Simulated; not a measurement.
Data sheet: Ru (DFT)

Ru:
```yaml
crystal:
  lattice:
    - [2.70352, 0.00000, 0.00000]
    - [-1.35176, 2.34131, 0.00000]
    - [0.00000, 0.00000, 4.26398]
  atoms:
    - { symbol: Ru, position: [0.33333, 0.66667, 0.75000] }
    - { symbol: Ru, position: [0.66667, 0.33333, 0.25000] }
```

Space group P6_3/mmc (No. 194), hcp (Mg type); conventional cell a = 2.7035 Å, b = 2.7035 Å, c = 4.2640 Å, α = 90.00°, β = 90.00°, γ = 120.00°.

Method: r²SCAN in a plane-wave PAW code. Geometry: relaxed at this level of theory. Other levels are named where they apply.

### Cell and energy

```json
{
 "volume_per_atom": "13.50 Å³",
 "density": "12.44 g/cm³"
}
```

### Electronic structure

```json
{
 "electronic_character": "metallic (no gap)",
 "Density of states at the Fermi level": "0.78 states/eV per atom (mean over ±0.08 eV)"
}
```

Measured values beside these (the calculation is for a static lattice, so differences also hold thermal and zero-point effects unless the basis says static lattice):

```tsv
quantity	measured	r²SCAN	basis and source
V (Å³/atom)	13.45	13.50	static lattice; 0 K; as given in K. Lejaeghere, V. Van Speybroeck, G. Van Oost et al., Critical reviews in solid state and materials sciences (2013), arXiv:1204.2733
```

Symmetry was held in the r²SCAN relaxation. No spin polarisation was allowed. Axis ratios of metals converge slowly with the k-mesh, so a and c are less sure than the volume. Scalar-relativistic: spin–orbit coupling is off unless named, which matters more the heavier the elements.

Potentials: the later of the program's two PAW sets.
